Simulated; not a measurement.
A calculation on zinc-blende ZnS returned lattice constant a 5.296 Å, formation enthalpy -0.845 eV/atom.

For reference: lattice constant a 5.41 Å (measured, room temperature, no zero-point or thermal correction; as tabulated in Albrecht et al. (1997), arXiv:cond-mat/9706128); formation enthalpy -1.07 eV/atom (measured, 298 K, no zero-point or thermal correction; as tabulated in Zhang et al. (2018), doi:10.1038/s41524-018-0065-z).

**Question.** Which level of theory produced these numbers?
A. r²SCAN-D4
B. rVV10
C. PBE
D. LDA

**Answer.** D, LDA

The others give: rVV10 5.453 Å, -0.860 eV/atom; r²SCAN-D4 5.368 Å, -0.990 eV/atom; PBE 5.443 Å, -0.823 eV/atom.

Unless a cell is named, each level is at its own relaxed cell (LDA 18.57, PBE 20.16, r²SCAN-D4 19.34, rVV10 20.27 Å³/atom).

The program's density-functional and Hartree–Fock values are scalar-relativistic unless marked +SOC, with PAW data made under PBE.
